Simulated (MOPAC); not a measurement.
MOPAC input (PM3):

```
PM3 FORCE THERMO(298,298) PRECISE LET UHF MS=0.5 GEO-OK AUX(PRECISION=9) THREADS=1
C2F3

C     0.02619441 1    0.14957456 1    0.97256226 1
C    -0.00153254 1    0.21786730 1   -0.37395665 1
F     0.01650222 1   -0.75492262 1    1.89261396 1
F     0.01987219 1    1.33821573 1   -1.08495555 1
F    -0.05460019 1   -0.81780965 1   -1.20550141 1
```

Output:

```
 *******************************************************************************
 **                                                                           **
 **                              MOPAC v23.2.5                                **
 **                                                                           **
 *******************************************************************************
 ** MOPAC's Digital Object Identifier: https://doi.org/10.5281/zenodo.6511958 **
 **                                                                           **
 ** Please cite the open-source release paper for use of this MOPAC version:  **
 ** J. E. Moussa and J. J. P. Stewart (2026)                                  **
 ** MOPAC: An open-source semiempirical molecular orbital program             **
 ** J. Open Source Softw., 11(119), 8025, https://doi.org/10.21105/joss.08025 **
 *******************************************************************************

                              PM3 CALCULATION RESULTS

 *******************************************************************************
 *  PM3        - The PM3 Hamiltonian to be used
 *  GEO-OK     - OVERRIDE INTERATOMIC DISTANCE AND OTHER SAFETY CHECKS
 *  UHF        - UNRESTRICTED HARTREE-FOCK CALCULATION
 *  MS=        - IN MECI, MAGNETIC COMPONENT OF SPIN =  0.5
 *  LET        - OVERRIDE SOME SAFETY CHECKS
 *  PRECISE    - TIGHTER CRITERIA TO BE USED
 *  FORCE      - FORCE CALCULATION SPECIFIED
 *  AUX        - OUTPUT AUXILIARY INFORMATION
 *  THERMO     - THERMODYNAMIC QUANTITIES TO BE CALCULATED
 *******************************************************************************
PM3 FORCE THERMO(298,298) PRECISE LET UHF MS=0.5 GEO-OK AUX(PRECISION=9) THREADS=1
 C2F3

   ATOM   CHEMICAL          X               Y               Z
  NUMBER   SYMBOL      (ANGSTROMS)     (ANGSTROMS)     (ANGSTROMS)

     1       C          0.02619441  *   0.14957456  *   0.97256226  *
     2       C         -0.00153254  *   0.21786730  *  -0.37395665  *
     3       F          0.01650222  *  -0.75492262  *   1.89261396  *
     4       F          0.01987219  *   1.33821573  *  -1.08495555  *
     5       F         -0.05460019  *  -0.81780965  *  -1.20550141  *

          CARTESIAN COORDINATES

    NO.       ATOM           X           Y           Z

     1         C          0.0262      0.1496      0.9726
     2         C         -0.0015      0.2179     -0.3740
     3         F          0.0165     -0.7549      1.8926
     4         F          0.0199      1.3382     -1.0850
     5         F         -0.0546     -0.8178     -1.2055

  C: (PM3): J. J. P. STEWART, J. COMP. CHEM. 10, 209 (1989).
  F: (PM3): J. J. P. STEWART, J. COMP. CHEM. 10, 209 (1989).

           Empirical Formula: C2 F3  =     5 atoms

      MOLECULAR POINT GROUP   :   Cs

          UHF CALCULATION, NO. OF ALPHA ELECTRONS =   15
                           NO. OF BETA  ELECTRONS =   14

          HEAT OF FORMATION =     -71.598038 KCALS/MOLE

[...]
 TRANSITION DIPOLE   0.7107         C 2 -- F 4         +33.2% ( 98.1%)      0.0%
 TRAVEL (Ang.)       0.1642         C 2 -- F 5         +16.2% ( 68.6%)      2.3%
 REDUCED MASS        5.4862         C 1 -- F 3         +16.0% ( 68.1%)     96.4%
 EFFECTIVE MASS     18.7214
 FORCE CONSTANT      0.6719

 VIBRATION          5    3A'         ATOM PAIR     ENERGY CONTRIBUTION    RADIAL
 FREQUENCY           607.24         C 1 -- C 2         +40.1% (103.1%)      0.1%
 TRANSITION DIPOLE   0.7114         C 2 -- F 5         +26.6% ( 84.0%)      0.0%
 TRAVEL (Ang.)       0.1702         C 1 -- F 3         +18.1% ( 69.2%)      2.4%
 REDUCED MASS        3.8330         C 2 -- F 4         +15.2% ( 63.6%)     87.6%
 EFFECTIVE MASS     16.2852
 FORCE CONSTANT      0.8328

 VIBRATION          6    4A'         ATOM PAIR     ENERGY CONTRIBUTION    RADIAL
 FREQUENCY           993.78         C 1 -- F 3         +35.5% ( 66.0%)     25.3%
 TRANSITION DIPOLE   0.6491         C 1 -- C 2         +35.1% ( 65.7%)     57.4%
 TRAVEL (Ang.)       0.1265         C 2 -- F 5         +17.0% ( 45.7%)     97.3%
 REDUCED MASS        4.2400         C 2 -- F 4         +12.3% ( 38.9%)     84.9%
 EFFECTIVE MASS     16.2687
 FORCE CONSTANT      2.4671

 VIBRATION          7    5A'         ATOM PAIR     ENERGY CONTRIBUTION    RADIAL
 FREQUENCY          1548.34         C 2 -- F 5         +28.8% ( 74.0%)     69.1%
 TRANSITION DIPOLE   3.7405         C 2 -- F 4         +26.6% ( 71.1%)     53.4%
 TRAVEL (Ang.)       0.1101         C 1 -- F 3         +23.5% ( 66.9%)     98.9%
 REDUCED MASS        3.5902         C 1 -- C 2         +21.1% ( 63.5%)     45.4%
 EFFECTIVE MASS     14.5017
 FORCE CONSTANT      5.0711

 VIBRATION          8    6A'         ATOM PAIR     ENERGY CONTRIBUTION    RADIAL
 FREQUENCY          1642.62         C 2 -- F 4         +38.5% ( 87.8%)     84.6%
 TRANSITION DIPOLE   2.9630         C 2 -- F 5         +36.3% ( 85.2%)     79.9%
 TRAVEL (Ang.)       0.0784         C 1 -- C 2         +25.0% ( 70.7%)      0.2%
 REDUCED MASS        6.6757         C 1 -- F 3          +0.2% (  6.9%)     59.4%
 EFFECTIVE MASS     13.9454
 FORCE CONSTANT     10.6126

 VIBRATION          9    7A'         ATOM PAIR     ENERGY CONTRIBUTION    RADIAL
 FREQUENCY          1927.87         C 1 -- C 2         +44.5% ( 88.6%)     93.4%
 TRANSITION DIPOLE   0.8459         C 1 -- F 3         +31.8% ( 74.9%)     95.2%
 TRAVEL (Ang.)       0.0822         C 2 -- F 4         +12.0% ( 46.0%)     53.6%
 REDUCED MASS        5.1768         C 2 -- F 5         +11.7% ( 45.3%)     41.1%
 EFFECTIVE MASS     12.8123
 FORCE CONSTANT     11.3362

      SYMMETRY NUMBER FOR POINT-GROUP Cs  =  1

          SYSTEM IS A GROUND STATE

 C2F3

          MOLECULE IS NOT LINEAR

          THERE ARE  9 GENUINE VIBRATIONS IN THIS SYSTEM
          THIS THERMODYNAMICS CALCULATION IS LIMITED TO
          MOLECULES WHICH HAVE NO INTERNAL ROTATIONS

                    CALCULATED THERMODYNAMIC PROPERTIES
                                          *
   TEMP. (K)   PARTITION FUNCTION   H.O.F.    ENTHALPY  HEAT CAPACITY ENTROPY
                                   KCAL/MOL   CAL/MOLE    CAL/K/MOL  CAL/K/MOL

 298.00  VIB.     0.3212D+01                  1134.7276     7.9334     6.1269
         ROT.     0.8422D+05                   888.2803     2.9808    25.5181
         INT.     0.2706D+06                  2023.0079    10.9142    31.6450
         TRA.     0.7050D+27                  1480.4672     4.9680    39.0883
         TOT.                      -71.598    3503.4751    15.8822    70.7333

   *: NOTE: HEATS OF FORMATION ARE RELATIVE TO THE
            ELEMENTS IN THEIR STANDARD STATE AT 298K
              (=  Standard Enthalpy of Formation).

            Hvib:  Zero-point energy is not included.
                   frequencies of less than zero cm-1 are not included.
            Hrot = (3/2)RT
            Htra = (3/2)RT + pV = (5/2)RT

            Heat capacity is Cp, not Cv

          For more information, see: HTTP://OpenMOPAC.net/Manual/thermochemistry.html

           FORCE CONSTANT IN CARTESIAN COORDINATES (Millidynes/A)

    ATOM   CHEMICAL       X               Y               Z
   NUMBER   SYMBOL  FORCE CONSTANT  FORCE CONSTANT  FORCE CONSTANT

      1       C       15.240526        6.740428        0.431000
      2       C       15.535667       13.564092        0.899152
      3       F        6.899617        5.121189        0.172758
      4       F        4.293158        7.689349        0.178116
      5       F        4.277218        7.489871        0.091117

 **********************
 *                    *
 * JOB ENDED NORMALLY *
 *                    *
 **********************

 == MOPAC DONE ==
```
